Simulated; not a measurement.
## Ladder of methods for the band gap of B20 (FeSi-type) RuSi

Reference value: 0.28 ± 0.03 eV (measured, temperature not stated, no zero-point or thermal correction, resistivity; middle of the range; as tabulated in Tomczak (2018), arXiv:1802.07220).

**Question.** What do LDA+SOC, PBE-D3(BJ), r²SCAN+SOC give, and how far is each from the reference?

**Answer.** 
| level (code) | value (eV) | cell (Å³/atom) | difference (eV) |
|---|---|---|---|
| LDA+SOC | 0.14 (indirect) | 13.03 | -0.14 |
| PBE-D3(BJ) | 0.25 | 12.86 | -0.03 |
| r²SCAN+SOC | 0.22 (indirect) | 13.03 | -0.06 |

LDA+SOC lies below the reference by far more than its ±0.03 eV. PBE-D3(BJ) and r²SCAN+SOC are too close to each other to be ranked against it, the more so as their cells and treatment of spin–orbit coupling differ.

Density-functional values are differences of (generalised) Kohn–Sham levels of a static lattice; semilocal ones lie below quasiparticle gaps as a rule. Measured values hold zero-point and thermal shifts unless a correction is named. Levels without +SOC have no spin–orbit coupling; where heavier elements are present it shifts gaps, mostly down, and can invert bands.  PBE-D3(BJ): the gap is read on the k mesh or supercell of the run alone and can be too large. Values are at the measured cell (atoms relaxed with PBEsol); PBE-D3(BJ) at the level's own equilibrium cell. Cutoffs differ between the levels. The program's density-functional and Hartree–Fock values are scalar-relativistic unless marked +SOC, with PAW data made under PBE.

Differences are worked out from the printed values.

The program is a quantum-chemistry and plane-wave code.
